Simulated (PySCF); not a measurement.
**CS (carbon monosulfide) at B3LYP/STO-3G**

What is the vertical singlet–triplet gap of CS (carbon monosulfide) at B3LYP/STO-3G? Input form: a Python script.

The calculation is run with PySCF 2.14.0.

22 further runs of the same task are left out: 13 that didn't finish, 9 set aside as unsound or not needed.

## Step 1: The molecule

CS has 2 atoms, charge 0, and is taken as a singlet. SMILES: `[C-]#[S+]`. Geometry: the measured bond length.

Bond lengths: C1–S2 1.535 Å.

## Step 2: A single-point energy at B3LYP/STO-3G

Input file calc.py:

```python
# carbon monosulfide
from pyscf import gto, dft

mol = gto.M(
    atom='''
C      0.000000     0.000000     0.000000
S      0.000000     0.000000     1.534941
''',
    max_memory=1860,
    charge=0,
    basis='sto-3g',
    verbose=3,
)

ks = dft.RKS(mol)
ks.xc = 'b3lyp'
ks.conv_tol = 1e-10
ks.grids.level = 5
ks.kernel()
if not ks.converged:
    ks = ks.newton().run(ks.mo_coeff, ks.mo_occ)

e_tot = ks.e_tot
print(f'total energy: {e_tot:.8f} hartree')
```

Started as:

```bash
$ OMP_NUM_THREADS=1 python calc.py
```

What it wrote:

```text
converged SCF energy = -431.312840513374
total energy: -431.31284051 hartree
```

Wall time 1.3 s (1 thread of Arm Neoverse V1, shared host); peak memory 0.16 GiB.

## Step 3: The triplet

Input file calc.py:

```python
from pyscf import gto, dft

molecule = gto.M(
    atom=[
    ('C', (0.000000, 0.000000, 0.000000)),
    ('S', (0.000000, 0.000000, 1.534941)),
],
    verbose=4,
    basis='sto-3g',
    spin=2,
    max_memory=1860,
)

mf = dft.UKS(molecule)
mf.xc = 'b3lyp'
mf.conv_tol = 1e-10
mf.grids.level = 5
mf.kernel()
if not mf.converged:
    mf = mf.newton().run(mf.mo_coeff, mf.mo_occ)

etot = mf.e_tot
print('E(%s) = %.9f' % ('B3LYP', etot))
```

Started as:

```bash
$ OMP_NUM_THREADS=1 python calc.py
```

What it wrote:

```text
PySCF version 2.14.0

[INPUT] num. atoms = 2
[INPUT] num. electrons = 22
[INPUT] charge = 0
[INPUT] spin (= nelec alpha-beta = 2S) = 2
[INPUT] symmetry False subgroup None
[INPUT] Mole.unit = angstrom
[INPUT] Symbol           X                Y                Z      unit          X                Y                Z       unit  Magmom
[INPUT]  1 C      0.000000000000   0.000000000000   0.000000000000 AA    0.000000000000   0.000000000000   0.000000000000 Bohr   0.0
[INPUT]  2 S      0.000000000000   0.000000000000   1.534941000000 AA    0.000000000000   0.000000000000   2.900618107366 Bohr   0.0

nuclear repulsion = 33.0963940948349
number of shells = 8
number of NR pGTOs = 42
number of NR cGTOs = 14
basis = sto-3g
ecp = {}

******** <class 'pyscf.dft.uks.UKS'> ********
method = UKS
initial guess = minao
damping factor = 0
level_shift factor = 0
DIIS = <class 'pyscf.scf.diis.CDIIS'>
diis_start_cycle = 1
diis_space = 8
diis_damp = 0
SCF conv_tol = 1e-10
SCF conv_tol_grad = None
SCF max_cycles = 50
direct_scf = True
direct_scf_tol = 1e-13
number electrons alpha = 12  beta = 10
XC library pyscf.dft.libxc version 7.0.0
    S. Lehtola, C. Steigemann, M. J.T. Oliveira, and M. A.L. Marques.,  SoftwareX 7, 1–5 (2018)
XC functionals = b3lyp
    P. J. Stephens, F. J. Devlin, C. F. Chabalowski, and M. J. Frisch.,  J. Phys. Chem. 98, 11623 (1994)
radial grids:
    Treutler-Ahlrichs [JCP 102, 346 (1995); DOI:10.1063/1.469408] (M4) radial grids

becke partition: Becke, JCP 88, 2547 (1988); DOI:10.1063/1.454033
pruning grids: <function nwchem_prune>
grids dens level: 5
symmetrized grids: False
atomic radii adjust function: <function treutler_atomic_radii_adjust>
small_rho_cutoff = 0
Set gradient conv threshold to 1e-05
tot grids = 86032
init E= -431.227373847289

[... the frontier-level lines of each cycle are left out ...]



cycle= 1 E= -431.168901607696  delta_E= 0.0585  |g|= 0.0778  |ddm|= 1.82


cycle= 2 E= -431.163529064209  delta_E= 0.00537  |g|= 0.14  |ddm|= 0.333


cycle= 3 E= -431.177626255543  delta_E= -0.0141  |g|= 0.0313  |ddm|= 0.229


cycle= 4 E= -431.178931409068  delta_E= -0.00131  |g|= 0.00611  |ddm|= 0.0849


cycle= 5 E= -431.179129393809  delta_E= -0.000198  |g|= 0.00277  |ddm|= 0.0402


cycle= 6 E= -431.179189320343  delta_E= -5.99e-05  |g|= 0.000301  |ddm|= 0.0339


cycle= 7 E= -431.179189887015  delta_E= -5.67e-07  |g|= 4.98e-05  |ddm|= 0.00313


cycle= 8 E= -431.179189892826  delta_E= -5.81e-09  |g|= 4.18e-06  |ddm|= 0.000268


cycle= 9 E= -431.179189892892  delta_E= -6.63e-11  |g|= 9.95e-07  |ddm|= 3.36e-05


Extra cycle  E= -431.17918989289  delta_E= 2.39e-12  |g|= 2.09e-06  |ddm|= 4.65e-06
converged SCF energy = -431.17918989289  <S^2> = 2.027345  2S+1 = 3.0181749
E(B3LYP) = -431.179189893
```

It took 2 s on 1 thread of Arm Neoverse V1, shared host; peak memory 0.17 GiB.

## Step 4: Summary of results

At B3LYP/STO-3G:

```
                                        quantity          value
                           singlet: total energy  -431.31284 Eh
                          singlet: dipole moment         1.51 D
                            singlet: HOMO energy       -4.93 eV
                            singlet: LUMO energy        1.81 eV
                          singlet: HOMO–LUMO gap        6.74 eV
                           triplet: total energy  -431.17919 Eh
                          triplet: dipole moment         0.03 D
     triplet: HOMO energy (highest over α and β)       -0.94 eV
                                   triplet: ⟨S²⟩          2.027
vertical energy of the triplet above the singlet       3.637 eV
```

At this shape the triplet lies 3.64 eV (351 kJ/mol) above the singlet. In a minimal basis such a difference can be off by several eV, whatever the method.
